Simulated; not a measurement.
# C₃H₆N₂O: a spread of methods and bases, part 2 of 2

Gaussian basis; the settings change from run to run. Earlier steps stand in the parts before.

## 6. wPBEh/def2-SVP

This run has atoms shaken by 0.08 Å, a point charge of 2.00 e beside it.

Contents of in.yaml:

```yaml
crystal:
  periodic: [false, false, false]
  atoms:
    - {symbol: C, position_ang: [0.319934, -2.020692, -0.863484]}
    - {symbol: N, position_ang: [0.277742, -0.644406, -0.774687]}
    - {symbol: C, position_ang: [-0.391764, -0.195690, 0.398961]}
    - {symbol: O, position_ang: [-1.269072, -1.013387, 0.980002]}
    - {symbol: N, position_ang: [-0.285088, 0.964949, 0.706862]}
    - {symbol: C, position_ang: [0.535778, 1.996429, 0.172188]}
    - {symbol: H, position_ang: [-0.420340, -2.661122, -0.398928]}
    - {symbol: H, position_ang: [1.061410, -2.404504, -1.702676]}
    - {symbol: H, position_ang: [-1.728481, -0.694854, 1.687587]}
    - {symbol: H, position_ang: [1.281045, 1.508895, -0.659174]}
    - {symbol: H, position_ang: [-0.000246, 2.873385, -0.297173]}
    - {symbol: H, position_ang: [1.124285, 2.512469, 0.948830]}
basis:
  gaussian: {orbitals: def2-SVP, point_charges: [{charge: 2.00, position_ang: [4.332, -0.610, 0.981]}]}
hamiltonian: {xc: {name: wPBEh}}
output: {forces: true}
```

Started as:

```sh
$ dft run in.yaml --threads 4 --pin off --events-out ev --progress --plain --max-ram 10444MiB
```

The log of the run, shortened:

```text
Functional definition: wPBEh
  name "wPBEh"
  cite "Heyd, Scuseria & Ernzerhof, J. Chem. Phys. 118, 8207 (2003) doi:10.1063/1.1564060"
  cite "Krukau, Vydrov, Izmaylov & Scuseria, J. Chem. Phys. 125, 224106 (2006) doi:10.1063/1.2404663"
  cite "Heyd & Scuseria, J. Chem. Phys. 120, 7274 (2004) doi:10.1063/1.1668634"
  cite "Ernzerhof & Perdew, J. Chem. Phys. 109, 3313 (1998) doi:10.1063/1.476928"
  cite "Perdew, Burke & Ernzerhof, Phys. Rev. Lett. 77, 3865 (1996) doi:10.1103/PhysRevLett.77.3865"
  parent pbe
[...]
1170 factors; integrals over basis functions are off by at most 1.1e-3 eV
98 factors; integrals over basis functions are off by at most 2.7e-7 eV
[...]
mean field -8219.07513534 eV, -302.0454401345 hartree, gradient 4.5e-5 eV, S^2 0.000000; 0 other end points of the search recorded, 0 dependent functions left out
[...]
Atom 2 at    -0.391764    -0.195690     0.398961 Å, force    -1.571842    -2.476859    -2.837278 eV/Å
Atom 3 at    -1.269072    -1.013387     0.980002 Å, force     2.547413    -2.919488    -3.537362 eV/Å
Atom 4 at    -0.285088     0.964949     0.706862 Å, force     0.416364     5.729208     2.756244 eV/Å
Atom 5 at     0.535778     1.996429     0.172188 Å, force     1.469409    -1.102443    -2.186035 eV/Å
Atom 6 at    -0.420340    -2.661122    -0.398928 Å, force    -0.026984    -0.460817     0.599233 eV/Å
Atom 7 at     1.061410    -2.404504    -1.702676 Å, force    -1.709660     0.376044     1.596513 eV/Å
Atom 8 at    -1.728481    -0.694854     1.687587 Å, force    -1.910681     2.099802     3.139476 eV/Å
Atom 9 at     1.281045     1.508895    -0.659174 Å, force    -1.356225     1.415870     1.486146 eV/Å
Atom 10 at    -0.000246     2.873385    -0.297173 Å, force    -0.044565    -1.077621     0.164078 eV/Å
Atom 11 at     1.124285     2.512469     0.948830 Å, force     0.065945    -0.255051     0.279526 eV/Å
Dipole moment:    -0.467694    -0.242385     0.080244 e Å
```

It took 1.8 s on 4 threads of Arm Neoverse V1, shared host.

Largest force 6.769 eV/Å, dipole 2.56 D.

## 7. SVWN5/aug-cc-pVTZ

This run has coordinates scaled by 1.12.

Contents of in.yaml:

```yaml
crystal:
  periodic: [false, false, false]
  atoms:
    - {symbol: C, position_ang: [0.332844, -2.208138, -1.055860]}
    - {symbol: N, position_ang: [0.437690, -0.830011, -0.740588]}
    - {symbol: C, position_ang: [-0.466931, -0.241848, 0.393715]}
    - {symbol: O, position_ang: [-1.423936, -1.220007, 1.042535]}
    - {symbol: N, position_ang: [-0.445462, 1.100230, 0.831736]}
    - {symbol: C, position_ang: [0.557308, 2.169901, 0.167358]}
    - {symbol: H, position_ang: [-0.429403, -2.978799, -0.490009]}
    - {symbol: H, position_ang: [1.044962, -2.649855, -1.942291]}
    - {symbol: H, position_ang: [-1.956900, -0.647565, 1.789121]}
    - {symbol: H, position_ang: [1.244293, 1.709948, -0.735070]}
    - {symbol: H, position_ang: [-0.097362, 3.112070, -0.262047]}
    - {symbol: H, position_ang: [1.289137, 2.622363, 1.039704]}
basis:
  gaussian: {orbitals: aug-cc-pVTZ}
hamiltonian: {xc: {name: SVWN5}}
output: {forces: true}
```

The command is unchanged.

The log of the run, shortened:

```text
Functional definition: SVWN5
  name "SVWN5"
  cite "Dirac, Proc. Camb. Phil. Soc. 26, 376 (1930) doi:10.1017/S0305004100016108"
  cite "Slater, Phys. Rev. 81, 385 (1951) doi:10.1103/PhysRev.81.385"
  cite "Vosko, Wilk & Nusair, Can. J. Phys. 58, 1200 (1980) doi:10.1139/p80-159"
[...]
1604 factors; their error is unknown
[...]
mean field -8166.39769121 eV, -300.1095797686 hartree, gradient 7.9e-6 eV, S^2 0.000000; 0 other end points of the search recorded, 0 dependent functions left out
[...]
reference -8166.39775889 eV, -300.1095822562 hartree; 23, 23 occupied and 391, 391 virtual orbitals, 1604 factors
Total energy: -8166.39775889 eV, -300.1095822562 hartree
Atom 0 at     0.332844    -2.208138    -1.055860 Å, force    -0.154976     3.416874     1.215984 eV/Å
Atom 1 at     0.437690    -0.830011    -0.740588 Å, force    -2.377577    -4.299971     1.178782 eV/Å
Atom 2 at    -0.466931    -0.241848     0.393715 Å, force     0.067160     1.966828     0.628364 eV/Å
Atom 3 at    -1.423936    -1.220007     1.042535 Å, force     1.241640     4.353897     0.224911 eV/Å
Atom 4 at    -0.445462     1.100230     0.831736 Å, force     1.497248    -4.034376    -2.926236 eV/Å
Atom 5 at     0.557308     2.169901     0.167358 Å, force    -0.082370    -0.481147    -0.068651 eV/Å
Atom 6 at    -0.429403    -2.978799    -0.490009 Å, force     1.700641     1.887049    -1.213963 eV/Å
Atom 7 at     1.044962    -2.649855    -1.942291 Å, force    -1.621758     1.300150     2.110532 eV/Å
Atom 8 at    -1.956900    -0.647565     1.789121 Å, force     1.868878    -1.451068    -2.425926 eV/Å
Atom 9 at     1.244293     1.709948    -0.735070 Å, force    -1.657318     0.903358     2.102403 eV/Å
Atom 10 at    -0.097362     3.112070    -0.262047 Å, force     1.330815    -2.338742     1.063778 eV/Å
Atom 11 at     1.289137     2.622363     1.039704 Å, force    -1.812384    -1.222852    -1.889978 eV/Å
Dipole moment:     0.034792    -0.229716    -0.096020 e Å
```

Run time: 4.4 s. Hardware: 4 threads of Arm Neoverse V1, shared host; peak memory 0.75 GiB.

Largest force 5.204 eV/Å, dipole 1.21 D.

## 8. B3LYP5/pcseg-2

Set apart from the defaults: multiplicity 3.

Contents of in.yaml:

```yaml
crystal:
  periodic: [false, false, false]
  atoms:
    - {symbol: C, position_ang: [0.297182, -1.971552, -0.942732]}
    - {symbol: N, position_ang: [0.390794, -0.741081, -0.661239]}
    - {symbol: C, position_ang: [-0.416903, -0.215936, 0.351532]}
    - {symbol: O, position_ang: [-1.271371, -1.089292, 0.930835]}
    - {symbol: N, position_ang: [-0.397734, 0.982349, 0.742621]}
    - {symbol: C, position_ang: [0.497597, 1.937412, 0.149427]}
    - {symbol: H, position_ang: [-0.383395, -2.659642, -0.437508]}
    - {symbol: H, position_ang: [0.933002, -2.365942, -1.734189]}
    - {symbol: H, position_ang: [-1.747232, -0.578183, 1.597429]}
    - {symbol: H, position_ang: [1.110976, 1.526739, -0.656313]}
    - {symbol: H, position_ang: [-0.086931, 2.778634, -0.233970]}
    - {symbol: H, position_ang: [1.151015, 2.341396, 0.928307]}
basis:
  gaussian: {orbitals: pcseg-2}
magnetization: {spin_polarized: true, initial_magnetization: 2}
hamiltonian: {xc: {name: B3LYP5}}
```

Launched as before.

The log of the run, shortened:

```text
Functional definition: B3LYP5
  name "B3LYP5"
  cite "Stephens, Devlin, Chabalowski & Frisch, J. Phys. Chem. 98, 11623 (1994) doi:10.1021/j100096a001"
  cite "Becke, Phys. Rev. A 38, 3098 (1988) doi:10.1103/PhysRevA.38.3098"
  cite "Lee, Yang & Parr, Phys. Rev. B 37, 785 (1988) doi:10.1103/PhysRevB.37.785"
  cite "Vosko, Wilk & Nusair, Can. J. Phys. 58, 1200 (1980) doi:10.1139/p80-159"
[...]
1250 factors; their error is unknown
[...]
mean field -8229.90074246 eV, -302.4432738582 hartree, gradient 7.6e-6 eV, S^2 2.008338; 7 other end points of the search recorded, 0 dependent functions left out
reference -8229.90104013 eV, -302.4432847974 hartree; 24, 22 occupied and 240, 242 virtual orbitals, 1250 factors
Total energy: -8229.90104013 eV, -302.4432847974 hartree
```

Wall time 24 s (4 threads of Arm Neoverse V1, shared host); peak memory 1.1 GiB.

⟨S²⟩ 2.008.

## 9. SVWN5/x2c-TZVPPall

This run has atoms shaken by 0.03 Å, high accuracy.

Contents of in.yaml:

```yaml
crystal:
  periodic: [false, false, false]
  atoms:
    - {symbol: C, position_ang: [0.330759, -2.023050, -0.990875]}
    - {symbol: N, position_ang: [0.361099, -0.734611, -0.681224]}
    - {symbol: C, position_ang: [-0.363406, -0.265238, 0.362123]}
    - {symbol: O, position_ang: [-1.232620, -1.110849, 0.921836]}
    - {symbol: N, position_ang: [-0.374126, 1.004467, 0.731076]}
    - {symbol: C, position_ang: [0.529948, 1.944753, 0.149100]}
    - {symbol: H, position_ang: [-0.397769, -2.677547, -0.407178]}
    - {symbol: H, position_ang: [0.938604, -2.353775, -1.713512]}
    - {symbol: H, position_ang: [-1.736648, -0.607068, 1.547170]}
    - {symbol: H, position_ang: [1.141452, 1.523927, -0.656511]}
    - {symbol: H, position_ang: [-0.080869, 2.713850, -0.248236]}
    - {symbol: H, position_ang: [1.162843, 2.375219, 0.930624]}
basis:
  gaussian: {orbitals: x2c-TZVPPall}
hamiltonian: {xc: {name: SVWN5}}
accuracy: high
output: {forces: true}
```

Launched as before.

The log of the run, shortened:

```text
Functional definition: SVWN5
  name "SVWN5"
  cite "Dirac, Proc. Camb. Phil. Soc. 26, 376 (1930) doi:10.1017/S0305004100016108"
  cite "Slater, Phys. Rev. 81, 385 (1951) doi:10.1103/PhysRev.81.385"
  cite "Vosko, Wilk & Nusair, Can. J. Phys. 58, 1200 (1980) doi:10.1139/p80-159"
[...]
4869 factors; integrals over basis functions are off by at most 2.2e-8 eV
[...]
mean field -8173.94215002 eV, -300.3868335164 hartree, gradient 3.3e-8 eV, S^2 0.000000; 0 other end points of the search recorded, 0 dependent functions left out
[...]
reference -8173.94215396 eV, -300.3868336611 hartree; 23, 23 occupied and 247, 247 virtual orbitals, 4869 factors
Total energy: -8173.94215396 eV, -300.3868336611 hartree
Relativity: scalar
Atom 0 at     0.330759    -2.023050    -0.990875 Å, force    -3.559073     3.825800     4.660243 eV/Å
[...]
Atom 2 at    -0.363406    -0.265238     0.362123 Å, force    -0.705601     2.983783     0.068531 eV/Å
Atom 3 at    -1.232620    -1.110849     0.921836 Å, force     0.691011    -0.972437    -0.725936 eV/Å
Atom 4 at    -0.374126     1.004467     0.731076 Å, force     0.197731    -2.737110    -0.130987 eV/Å
Atom 5 at     0.529948     1.944753     0.149100 Å, force     0.026652    -1.433965     0.310191 eV/Å
Atom 6 at    -0.397769    -2.677547    -0.407178 Å, force     0.879537     0.282873    -0.691030 eV/Å
Atom 7 at     0.938604    -2.353775    -1.713512 Å, force     2.315621    -1.393974    -3.025526 eV/Å
Atom 8 at    -1.736648    -0.607068     1.547170 Å, force    -0.784433     0.860044     1.100111 eV/Å
Atom 9 at     1.141452     1.523927    -0.656511 Å, force     0.245263    -0.155972    -0.154836 eV/Å
Atom 10 at    -0.080869     2.713850    -0.248236 Å, force    -0.652667     1.355461    -0.548407 eV/Å
Atom 11 at     1.162843     2.375219     0.930624 Å, force     0.149365     0.151666     0.170030 eV/Å
Dipole moment:    -0.019660    -0.255640    -0.046560 e Å
```

Wall time 18 s (4 threads of Arm Neoverse V1, shared host); peak memory 2 GiB.

Largest force 7.002 eV/Å, dipole 1.25 D.

## 10. The runs in one table

```
             level  charge  multiplicity              geometry  functions  energy (eV)    time
     B2PLYP/6-31G*       1             2               relaxed        102    -8216.706    13 s
  PBEsol/6-31++G**       0             1                shaken        150    -8191.386   7.5 s
       PBE/cc-pVTZ       0             1               relaxed        264    -8228.031     2 s
  CAM-B3LYP/STO-3G       0             1               relaxed         36    -8122.480  0.65 s
    wPBEh/def2-SVP       0             1  shaken, point charge        114    -8219.075   1.8 s
 SVWN5/aug-cc-pVTZ       0             1                scaled        414    -8166.398   4.4 s
    B3LYP5/pcseg-2       0             3               relaxed        264    -8229.901    24 s
SVWN5/x2c-TZVPPall       0             1                shaken        270    -8173.942    18 s
```

## 11. Results

What follows sums up all 2 parts.

| quantity | value |
| --- | --- |
| runs | 8 |
| quickest | CAM-B3LYP/STO-3G, 0.65 s |
| slowest | B3LYP5/pcseg-2, 24 s |
| spread of total energies, same state and geometry | 105.6 eV |

What this shows: B3LYP5/pcseg-2 took 36 times as long as CAM-B3LYP/STO-3G. The jobs differ in tasks and options as well as level. Total energies at one charge and spin differ by 106 eV between levels, so only differences within one level mean anything. At the PBE0-D4/def2-TZVP geometry and in the same state, runs without warnings or point charges leave forces up to 3.86 eV/Å (CAM-B3LYP/STO-3G), against 11.0 eV/Å where the atoms were moved.
